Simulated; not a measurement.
# SF+ (triplet): PBE0, B3LYP over a scan of the distance F1–S2, 6-31G

How well do these functionals follow the top wave-function level for SF+ (triplet) over a scan of the distance F1–S2?

Program: an electronic-structure code, Gaussian basis. Level of theory: 6-31G, all electrons in the functionals. These are calculated values, not measurements.

Plan: PBE0, B3LYP, at 1.225 Å; 1.362 Å; 1.504 Å; 1.652 Å; 1.850 Å; 2.081 Å; 2.356 Å; 2.723 Å; 3.367 Å; 4.024 Å; 5.068 Å.

23 further runs of the same task are left out: 7 for a known fault of the program, 11 that didn't finish, 5 set aside as unsound or not needed. Runs told in other sessions of the task aren't counted.

## Step 1: What is computed

The geometry derives from a PBE0/def2-TZVP stationary point (not a proven minimum). One bond is set to the value named and the two fragments are kept rigid.

2 atoms, charge 1, spin multiplicity 3.

Atoms are counted from 1 here; the program's logs count them from 0.

Bond lengths: F1–S2 1.504 Å.

No dispersion term is added. B3LYP takes the VWN-RPA correlation.

The geometry shown and the zero of energy belong to the point 1.504 Å. The yardstick, FCI, and other wave-function levels (R restricted, U unrestricted, valence and pair active spaces) come from earlier runs.

## Step 2: PBE0, 1.225 Å

Contents of in.yaml:

```yaml
crystal:
  periodic: [false, false, false]
  atoms:
    - {symbol: F, position_ang: [0.000000, 0.000000, 0.000000]}
    - {symbol: S, position_ang: [0.000000, 0.000000, 1.225000]}
basis:
  gaussian: {orbitals: 6-31G}
total_charge: 1
magnetization: {spin_polarized: true, initial_magnetization: 2}
hamiltonian: {xc: {name: PBE0}}
output: {forces: true, orbitals: {seedname: orbitals}}
```

Run with:

```console
$ dft run in.yaml --threads 1 --pin off --events-out ev --progress --plain --max-ram 2393MiB
```

Output:

```text
Functional definition: PBE0
  name "PBE0"
  cite "Adamo & Barone, J. Chem. Phys. 110, 6158 (1999) doi:10.1063/1.478522"
  cite "Perdew, Burke & Ernzerhof, Phys. Rev. Lett. 77, 3865 (1996) doi:10.1103/PhysRevLett.77.3865"
  parent pbe
  parameter a = 0.25
  parameter kappa = 0.804
  parameter beta = 0.06672455060314922
  exchange = (1 - a)*pbe_x(kappa = kappa, mu = beta*pi^2/3) + a*exact_x
  correlation = pbe_c(beta = beta)
218 factors; integrals over basis functions are off by at most 1.7e-4 eV
mean field evaluation 1: about -13517.5376 eV, gradient 4.7e1 eV
mean field evaluation 2: about -13506.6920 eV, gradient 7.5e1 eV
mean field evaluation 4: about -13523.9594 eV, gradient 5.2e-1 eV
mean field evaluation 8: about -13524.0195 eV, gradient 7.2e-3 eV
mean field -13524.01955011 eV, -496.9985515570 hartree, gradient 8.1e-5 eV, S^2 2.002712; 0 other end points of the search recorded, 0 dependent functions left out
the calculation of the forces begins
reference -13524.01956550 eV, -496.9985521225 hartree; 13, 11 occupied and 9, 11 virtual orbitals, 218 factors
Total energy: -13524.01956550 eV, -496.9985521225 hartree
Atom 0 at     0.000000     0.000000     0.000000 Å, force    -0.000000    -0.000000   -49.745367 eV/Å
Atom 1 at     0.000000     0.000000     1.225000 Å, force     0.000000     0.000000    49.745367 eV/Å
Dipole moment:    -0.000000    -0.000000     0.276384 e Å
```

Run time: 0.63 s. Hardware: 1 thread of Arm Neoverse V1, shared host.

From the report: ⟨S²⟩ of the determinant 2.003 (pure triplet: 2.00).

## Step 3: PBE0, 1.362 Å

Contents of in.yaml:

```yaml
crystal:
  periodic: [false, false, false]
  atoms:
    - {symbol: F, position_ang: [0.000000, 0.000000, 0.000000]}
    - {symbol: S, position_ang: [0.000000, 0.000000, 1.362000]}
basis:
  gaussian: {orbitals: 6-31G}
total_charge: 1
magnetization: {spin_polarized: true, initial_magnetization: 2}
hamiltonian: {xc: {name: PBE0}}
output: {orbitals: {seedname: orbitals}}
```

The command is unchanged.

Output:

```text
Functional definition: PBE0
  name "PBE0"
  cite "Adamo & Barone, J. Chem. Phys. 110, 6158 (1999) doi:10.1063/1.478522"
  cite "Perdew, Burke & Ernzerhof, Phys. Rev. Lett. 77, 3865 (1996) doi:10.1103/PhysRevLett.77.3865"
  parent pbe
  parameter a = 0.25
  parameter kappa = 0.804
  parameter beta = 0.06672455060314922
  exchange = (1 - a)*pbe_x(kappa = kappa, mu = beta*pi^2/3) + a*exact_x
  correlation = pbe_c(beta = beta)
218 factors; integrals over basis functions are off by at most 1.8e-4 eV
mean field evaluation 1: about -13521.6729 eV, gradient 4.8e1 eV
mean field evaluation 2: about -13497.2068 eV, gradient 9.5e1 eV
mean field evaluation 4: about -13528.7249 eV, gradient 7.5e-1 eV
mean field evaluation 8: about -13528.7819 eV, gradient 3.3e-3 eV
mean field -13528.78190635 eV, -497.1735649207 hartree, gradient 1.4e-5 eV, S^2 2.002869; 0 other end points of the search recorded, 0 dependent functions left out
reference -13528.78192176 eV, -497.1735654869 hartree; 13, 11 occupied and 9, 11 virtual orbitals, 218 factors
Total energy: -13528.78192176 eV, -497.1735654869 hartree
```

Wall time 0.57 s (1 thread of Arm Neoverse V1, shared host).

From the report: ⟨S²⟩ of the determinant 2.003 (pure triplet: 2.00).

## Step 4: PBE0, 1.504 Å

in.yaml, as its differences from that of step 3:

```diff
@@ -4,3 +4,3 @@
     - {symbol: F, position_ang: [0.000000, 0.000000, 0.000000]}
-    - {symbol: S, position_ang: [0.000000, 0.000000, 1.362000]}
+    - {symbol: S, position_ang: [0.000000, 0.000000, 1.504000]}
 basis:
```

Launched as before.

Output:

```text
Functional definition: PBE0
  name "PBE0"
  cite "Adamo & Barone, J. Chem. Phys. 110, 6158 (1999) doi:10.1063/1.478522"
  cite "Perdew, Burke & Ernzerhof, Phys. Rev. Lett. 77, 3865 (1996) doi:10.1103/PhysRevLett.77.3865"
  parent pbe
  parameter a = 0.25
  parameter kappa = 0.804
  parameter beta = 0.06672455060314922
  exchange = (1 - a)*pbe_x(kappa = kappa, mu = beta*pi^2/3) + a*exact_x
  correlation = pbe_c(beta = beta)
220 factors; integrals over basis functions are off by at most 1.9e-4 eV
mean field evaluation 1: about -13522.2587 eV, gradient 5.1e1 eV
mean field evaluation 2: about -13471.4368 eV, gradient 1.2e2 eV
mean field evaluation 4: about -13530.7930 eV, gradient 1.0e0 eV
mean field evaluation 8: about -13530.8448 eV, gradient 1.2e-2 eV
mean field -13530.84482959 eV, -497.2493759512 hartree, gradient 7.0e-5 eV, S^2 2.002952; 0 other end points of the search recorded, 0 dependent functions left out
reference -13530.84484498 eV, -497.2493765170 hartree; 13, 11 occupied and 9, 11 virtual orbitals, 220 factors
Total energy: -13530.84484498 eV, -497.2493765170 hartree
```

It took 0.54 s on 1 thread of Arm Neoverse V1, shared host.

From the report: ⟨S²⟩ of the determinant 2.003 (pure triplet: 2.00).

## Step 5: PBE0, 1.652 Å

Contents of in.yaml:

```yaml
crystal:
  periodic: [false, false, false]
  atoms:
    - {symbol: F, position_ang: [0.000000, 0.000000, 0.000000]}
    - {symbol: S, position_ang: [0.000000, 0.000000, 1.652000]}
basis:
  gaussian: {orbitals: 6-31G}
total_charge: 1
magnetization: {spin_polarized: true, initial_magnetization: 2}
hamiltonian: {xc: {name: PBE0}}
output: {forces: true, orbitals: {seedname: orbitals}}
```

Same command.

Output, shortened:

```text
Functional definition: PBE0
  name "PBE0"
  cite "Adamo & Barone, J. Chem. Phys. 110, 6158 (1999) doi:10.1063/1.478522"
  cite "Perdew, Burke & Ernzerhof, Phys. Rev. Lett. 77, 3865 (1996) doi:10.1103/PhysRevLett.77.3865"
  parent pbe
[...]
218 factors; integrals over basis functions are off by at most 2.1e-4 eV
[...]
mean field -13531.38430839 eV, -497.2692014318 hartree, gradient 1.3e-5 eV, S^2 2.003683; 0 other end points of the search recorded, 0 dependent functions left out
[...]
reference -13531.38432321 eV, -497.2692019763 hartree; 13, 11 occupied and 9, 11 virtual orbitals, 218 factors
Total energy: -13531.38432321 eV, -497.2692019763 hartree
Atom 0 at     0.000000     0.000000     0.000000 Å, force    -0.000000     0.000000    -0.236868 eV/Å
Atom 1 at     0.000000     0.000000     1.652000 Å, force     0.000000    -0.000000     0.236868 eV/Å
Dipole moment:     0.000000    -0.000000     0.615654 e Å
```

Run time: 0.69 s. Hardware: 1 thread of Arm Neoverse V1, shared host.

From the report: ⟨S²⟩ of the determinant 2.004 (pure triplet: 2.00).

From 1.504 Å: -0.539 eV.

The fields below are evaluated on a grid from the run's orbitals.

Frontier orbitals at PBE0/6-31G (alpha spin), with the share of their density that lies nearest to each atom:

```
orbital  energy (eV)           lies on
 HOMO-1       -18.54  S2 74 %; F1 26 %
   HOMO       -18.54  S2 74 %; F1 26 %
   LUMO       -11.12  S2 63 %; F1 37 %
```

ELF in a plane through or near 2 of the atoms.

Ten even steps from '0' (0.00) to '9' (0.90):
```
0000000000000000000000000000
0000000000000000000000000000
0000000000000001122100000000
0000000000000003455431000000
0000000000000014576642100000
0000000123311026899874200000
0000000356653148999986410000
0000011478987357779997520000
0000012589888542123597620000
0000012688247744884187620000
0000012688137744875187620000
0000012589998542133597620000
0000011478986357668997520000
0000000356653148999986410000
0000000123311026899874200000
0000000000000014576642100000
0000000000000003455431000000
0000000000000001122100000000
0000000000000000000000000000
0000000000000000000000000000
```
The map spans 6.9 Å across and 5.2 Å up, centred on the molecule. Atoms in the plane (x, y in Å): F1 (-0.8, 0.0), S2 (0.8, 0.0).

log10 of the density (e/Å³) in the same plane.

Ten even steps from ' ' (-4.0) to '@' (1.9):
```
                              ..........                
                          ......::::::........          
                    ......::::::::::::::::::....        
              ..::::::::::----------------::::....      
            ..::::------------==========----::::..      
          ::::--==============++++++++++==----::....    
        ..----==++++++++++++++++******++++====--::..    
        ::--==++************************++++==--::....  
      ..::====++####%%####****####%%##****++====::....  
      ..--====**##%%%%%%##****%%%%@@%%##**++++==--::..  
      ..--====**##%%%%%%####**%%@@@@%%##**++++==--::..  
      ..::====++####%%####****########****++====::....  
        ::--==++****##******************++++==--::....  
        ..----==++++++++++++++++******++++====--::..    
          ::::--==============++++++++++==----::....    
            ..::::------------==========----::::..      
              ..::::::::::----------------::::....      
                    ......::::::::--::::::::....        
                          ......::::..........          
                              ..........                
```
The map spans 6.9 Å across and 5.2 Å up, centred on the molecule. Atoms in the plane (x, y in Å): F1 (-0.8, 0.0), S2 (0.8, 0.0).

On the surface of density 0.002 e/bohr³ the electrostatic potential runs from 4.58 V near F1 to 8.65 V near S2.

The spin density lies nearest to S2 87 %; F1 13 %.

## Step 6: PBE0, 1.850 Å

Contents of in.yaml:

```yaml
crystal:
  periodic: [false, false, false]
  atoms:
    - {symbol: F, position_ang: [0.000000, 0.000000, 0.000000]}
    - {symbol: S, position_ang: [0.000000, 0.000000, 1.850000]}
basis:
  gaussian: {orbitals: 6-31G}
total_charge: 1
magnetization: {spin_polarized: true, initial_magnetization: 2}
hamiltonian: {xc: {name: PBE0}}
output: {orbitals: {seedname: orbitals}}
```

The command is unchanged.

Output:

```text
Functional definition: PBE0
  name "PBE0"
  cite "Adamo & Barone, J. Chem. Phys. 110, 6158 (1999) doi:10.1063/1.478522"
  cite "Perdew, Burke & Ernzerhof, Phys. Rev. Lett. 77, 3865 (1996) doi:10.1103/PhysRevLett.77.3865"
  parent pbe
  parameter a = 0.25
  parameter kappa = 0.804
  parameter beta = 0.06672455060314922
  exchange = (1 - a)*pbe_x(kappa = kappa, mu = beta*pi^2/3) + a*exact_x
  correlation = pbe_c(beta = beta)
220 factors; integrals over basis functions are off by at most 2.2e-4 eV
mean field evaluation 1: about -13516.9620 eV, gradient 5.9e1 eV
mean field evaluation 2: about -13407.8997 eV, gradient 1.3e2 eV
mean field evaluation 4: about -13530.7352 eV, gradient 5.3e0 eV
mean field evaluation 8: about -13530.9354 eV, gradient 3.7e-1 eV
mean field evaluation 16: about -13530.9394 eV, gradient 1.4e-3 eV
mean field -13530.93943734 eV, -497.2528527221 hartree, gradient 2.1e-5 eV, S^2 2.016060; 0 other end points of the search recorded, 0 dependent functions left out
reference -13530.93945176 eV, -497.2528532520 hartree; 13, 11 occupied and 9, 11 virtual orbitals, 220 factors
Total energy: -13530.93945176 eV, -497.2528532520 hartree
```

It took 0.6 s on 1 thread of Arm Neoverse V1, shared host.

From the report: ⟨S²⟩ of the determinant 2.016 (pure triplet: 2.00).

From 1.504 Å: -0.095 eV.

## Step 7: PBE0, 2.081 Å

in.yaml, as its differences from that of step 6:

```diff
@@ -4,3 +4,3 @@
     - {symbol: F, position_ang: [0.000000, 0.000000, 0.000000]}
-    - {symbol: S, position_ang: [0.000000, 0.000000, 1.850000]}
+    - {symbol: S, position_ang: [0.000000, 0.000000, 2.081000]}
 basis:
```

Launched as before.

Output, shortened:

```text
Functional definition: PBE0
  name "PBE0"
  cite "Adamo & Barone, J. Chem. Phys. 110, 6158 (1999) doi:10.1063/1.478522"
  cite "Perdew, Burke & Ernzerhof, Phys. Rev. Lett. 77, 3865 (1996) doi:10.1103/PhysRevLett.77.3865"
  parent pbe
[...]
220 factors; integrals over basis functions are off by at most 2.0e-4 eV
[...]
mean field -13530.02466276 eV, -497.2192353764 hartree, gradient 2.1e-5 eV, S^2 2.297282; 1 other end points of the search recorded, 0 dependent functions left out
reference -13530.02467794 eV, -497.2192359342 hartree; 13, 11 occupied and 9, 11 virtual orbitals, 220 factors
Total energy: -13530.02467794 eV, -497.2192359342 hartree
```

Run time: 0.81 s. Hardware: 1 thread of Arm Neoverse V1, shared host.

From the report: ⟨S²⟩ of the determinant 2.297 (pure triplet: 2.00).

From 1.504 Å: +0.820 eV.

## Step 8: PBE0, 2.356 Å

in.yaml, as its differences from that of step 7:

```diff
@@ -4,3 +4,3 @@
     - {symbol: F, position_ang: [0.000000, 0.000000, 0.000000]}
-    - {symbol: S, position_ang: [0.000000, 0.000000, 2.081000]}
+    - {symbol: S, position_ang: [0.000000, 0.000000, 2.356000]}
 basis:
```

Same command.

Output, shortened:

```text
Functional definition: PBE0
  name "PBE0"
  cite "Adamo & Barone, J. Chem. Phys. 110, 6158 (1999) doi:10.1063/1.478522"
  cite "Perdew, Burke & Ernzerhof, Phys. Rev. Lett. 77, 3865 (1996) doi:10.1103/PhysRevLett.77.3865"
  parent pbe
[...]
220 factors; integrals over basis functions are off by at most 2.1e-4 eV
[...]
mean field -13529.46646040 eV, -497.1987218181 hartree, gradient 9.1e-7 eV, S^2 2.725772; 3 other end points of the search recorded, 0 dependent functions left out
reference -13529.46647669 eV, -497.1987224167 hartree; 13, 11 occupied and 9, 11 virtual orbitals, 220 factors
Total energy: -13529.46647669 eV, -497.1987224167 hartree
```

Run time: 1.3 s. Hardware: 1 thread of Arm Neoverse V1, shared host.

From the report: ⟨S²⟩ of the determinant 2.726 (pure triplet: 2.00). The determinant of PBE0 (⟨S²⟩ 2.73) is far from a pure spin state, so its energy mixes those of several spin states; that is harmless only where they are near-degenerate.

From 1.504 Å: +1.378 eV.

## Step 9: PBE0, 2.723 Å

Contents of in.yaml:

```yaml
crystal:
  periodic: [false, false, false]
  atoms:
    - {symbol: F, position_ang: [0.000000, 0.000000, 0.000000]}
    - {symbol: S, position_ang: [0.000000, 0.000000, 2.723000]}
basis:
  gaussian: {orbitals: 6-31G}
total_charge: 1
magnetization: {spin_polarized: true, initial_magnetization: 2}
hamiltonian: {xc: {name: PBE0}}
output: {forces: true, orbitals: {seedname: orbitals}}
```

The command is unchanged.

Output, shortened:

```text
Functional definition: PBE0
  name "PBE0"
  cite "Adamo & Barone, J. Chem. Phys. 110, 6158 (1999) doi:10.1063/1.478522"
  cite "Perdew, Burke & Ernzerhof, Phys. Rev. Lett. 77, 3865 (1996) doi:10.1103/PhysRevLett.77.3865"
  parent pbe
[...]
218 factors; integrals over basis functions are off by at most 2.1e-4 eV
[...]
mean field -13529.34701989 eV, -497.1943324603 hartree, gradient 2.6e-6 eV, S^2 2.997702; 5 other end points of the search recorded, 0 dependent functions left out
[...]
reference -13529.34703581 eV, -497.1943330452 hartree; 13, 11 occupied and 9, 11 virtual orbitals, 218 factors
Total energy: -13529.34703581 eV, -497.1943330452 hartree
Atom 0 at     0.000000     0.000000     0.000000 Å, force    -0.000000     0.000000    -0.017483 eV/Å
Atom 1 at     0.000000     0.000000     2.723000 Å, force    -0.000000    -0.000000     0.017483 eV/Å
Dipole moment:    -0.000000    -0.000000     0.817559 e Å
```

It took 3.2 s on 1 thread of Arm Neoverse V1, shared host.

From the report: ⟨S²⟩ of the determinant 2.998 (pure triplet: 2.00). The determinant of PBE0 (⟨S²⟩ 3.00) is far from a pure spin state, so its energy mixes those of several spin states; that is harmless only where they are near-degenerate.

From 1.504 Å: +1.498 eV.

## Step 10: PBE0, 3.367 Å

in.yaml, as its differences from that of step 9:

```diff
@@ -4,3 +4,3 @@
     - {symbol: F, position_ang: [0.000000, 0.000000, 0.000000]}
-    - {symbol: S, position_ang: [0.000000, 0.000000, 2.723000]}
+    - {symbol: S, position_ang: [0.000000, 0.000000, 3.367000]}
 basis:
```

Same command.

Output, shortened:

```text
Functional definition: PBE0
  name "PBE0"
  cite "Adamo & Barone, J. Chem. Phys. 110, 6158 (1999) doi:10.1063/1.478522"
  cite "Perdew, Burke & Ernzerhof, Phys. Rev. Lett. 77, 3865 (1996) doi:10.1103/PhysRevLett.77.3865"
  parent pbe
[...]
216 factors; integrals over basis functions are off by at most 2.2e-4 eV
[...]
mean field -13529.27058648 eV, -497.1915235840 hartree, gradient 2.0e-7 eV, S^2 3.000473; 3 other end points of the search recorded, 0 dependent functions left out
[...]
reference -13529.27060278 eV, -497.1915241831 hartree; 13, 11 occupied and 9, 11 virtual orbitals, 216 factors
Total energy: -13529.27060278 eV, -497.1915241831 hartree
Atom 0 at     0.000000     0.000000     0.000000 Å, force     0.000000    -0.000000     0.153837 eV/Å
Atom 1 at     0.000000     0.000000     3.367000 Å, force    -0.000000     0.000000    -0.153837 eV/Å
Dipole moment:     0.000000     0.000000     1.147130 e Å
```

Run time: 1.9 s. Hardware: 1 thread of Arm Neoverse V1, shared host.

From the report: ⟨S²⟩ of the determinant 3.000 (pure triplet: 2.00). The determinant of PBE0 (⟨S²⟩ 3.00) is far from a pure spin state, so its energy mixes those of several spin states; that is harmless only where they are near-degenerate.

From 1.504 Å: +1.574 eV.

## Step 11: PBE0, 4.024 Å

in.yaml, as its differences from that of step 10:

```diff
@@ -4,3 +4,3 @@
     - {symbol: F, position_ang: [0.000000, 0.000000, 0.000000]}
-    - {symbol: S, position_ang: [0.000000, 0.000000, 3.367000]}
+    - {symbol: S, position_ang: [0.000000, 0.000000, 4.024000]}
 basis:
```

The command is unchanged.

Output, shortened:

```text
Functional definition: PBE0
  name "PBE0"
  cite "Adamo & Barone, J. Chem. Phys. 110, 6158 (1999) doi:10.1063/1.478522"
  cite "Perdew, Burke & Ernzerhof, Phys. Rev. Lett. 77, 3865 (1996) doi:10.1103/PhysRevLett.77.3865"
  parent pbe
[...]
215 factors; integrals over basis functions are off by at most 3.1e-4 eV
[...]
mean field -13529.19496538 eV, -497.1887445601 hartree, gradient 2.9e-8 eV, S^2 3.000636; 2 other end points of the search recorded, 0 dependent functions left out
[...]
reference -13529.19498251 eV, -497.1887451896 hartree; 13, 11 occupied and 9, 11 virtual orbitals, 215 factors
Total energy: -13529.19498251 eV, -497.1887451896 hartree
Atom 0 at     0.000000     0.000000     0.000000 Å, force    -0.000000    -0.000000     0.068082 eV/Å
Atom 1 at     0.000000     0.000000     4.024000 Å, force     0.000000     0.000000    -0.068082 eV/Å
Dipole moment:    -0.000000     0.000000     1.430339 e Å
```

Run time: 1.7 s. Hardware: 1 thread of Arm Neoverse V1, shared host.

From the report: ⟨S²⟩ of the determinant 3.001 (pure triplet: 2.00). The determinant of PBE0 (⟨S²⟩ 3.00) is far from a pure spin state, so its energy mixes those of several spin states; that is harmless only where they are near-degenerate.

From 1.504 Å: +1.650 eV.

## Step 12: PBE0, 5.068 Å

in.yaml, as its differences from that of step 11:

```diff
@@ -4,3 +4,3 @@
     - {symbol: F, position_ang: [0.000000, 0.000000, 0.000000]}
-    - {symbol: S, position_ang: [0.000000, 0.000000, 4.024000]}
+    - {symbol: S, position_ang: [0.000000, 0.000000, 5.068000]}
 basis:
```

Same command.

Output, shortened:

```text
Functional definition: PBE0
  name "PBE0"
  cite "Adamo & Barone, J. Chem. Phys. 110, 6158 (1999) doi:10.1063/1.478522"
  cite "Perdew, Burke & Ernzerhof, Phys. Rev. Lett. 77, 3865 (1996) doi:10.1103/PhysRevLett.77.3865"
  parent pbe
[...]
215 factors; integrals over basis functions are off by at most 2.1e-4 eV
[...]
mean field -13529.16644107 eV, -497.1876963110 hartree, gradient 4.6e-6 eV, S^2 3.000640; 7 other end points of the search recorded, 0 dependent functions left out
[...]
reference -13529.16646073 eV, -497.1876970336 hartree; 13, 11 occupied and 9, 11 virtual orbitals, 215 factors
Total energy: -13529.16646073 eV, -497.1876970336 hartree
Atom 0 at     0.000000     0.000000     0.000000 Å, force    -0.000000    -0.000000     0.008033 eV/Å
Atom 1 at     0.000000     0.000000     5.068000 Å, force    -0.000000     0.000000    -0.008033 eV/Å
Dipole moment:    -0.000000     0.000000     1.821458 e Å
```

Run time: 7 s. Hardware: 1 thread of Arm Neoverse V1, shared host.

From the report: ⟨S²⟩ of the determinant 3.001 (pure triplet: 2.00). The determinant of PBE0 (⟨S²⟩ 3.00) is far from a pure spin state, so its energy mixes those of several spin states; that is harmless only where they are near-degenerate.

From 1.504 Å: +1.678 eV.

## Step 13: B3LYP, 1.225 Å

Contents of in.yaml:

```yaml
crystal:
  periodic: [false, false, false]
  atoms:
    - {symbol: F, position_ang: [0.000000, 0.000000, 0.000000]}
    - {symbol: S, position_ang: [0.000000, 0.000000, 1.225000]}
basis:
  gaussian: {orbitals: 6-31G}
total_charge: 1
magnetization: {spin_polarized: true, initial_magnetization: 2}
hamiltonian: {xc: {name: B3LYP}}
```

The command is unchanged.

Output, shortened:

```text
Functional definition: B3LYP
  name "B3LYP"
  cite "Stephens, Devlin, Chabalowski & Frisch, J. Phys. Chem. 98, 11623 (1994) doi:10.1021/j100096a001"
  cite "Becke, Phys. Rev. A 38, 3098 (1988) doi:10.1103/PhysRevA.38.3098"
  cite "Lee, Yang & Parr, Phys. Rev. B 37, 785 (1988) doi:10.1103/PhysRevB.37.785"
  cite "Vosko, Wilk & Nusair, Can. J. Phys. 58, 1200 (1980) doi:10.1139/p80-159"
[...]
218 factors; integrals over basis functions are off by at most 1.7e-4 eV
[...]
mean field -13530.74497200 eV, -497.2457062527 hartree, gradient 2.2e-5 eV, S^2 2.002305; 0 other end points of the search recorded, 0 dependent functions left out
reference -13530.74510756 eV, -497.2457112343 hartree; 13, 11 occupied and 9, 11 virtual orbitals, 218 factors
Total energy: -13530.74510756 eV, -497.2457112343 hartree
```

Wall time 0.57 s (1 thread of Arm Neoverse V1, shared host).

From the report: ⟨S²⟩ of the determinant 2.002 (pure triplet: 2.00).

(Part 1 of 2 ends here.)
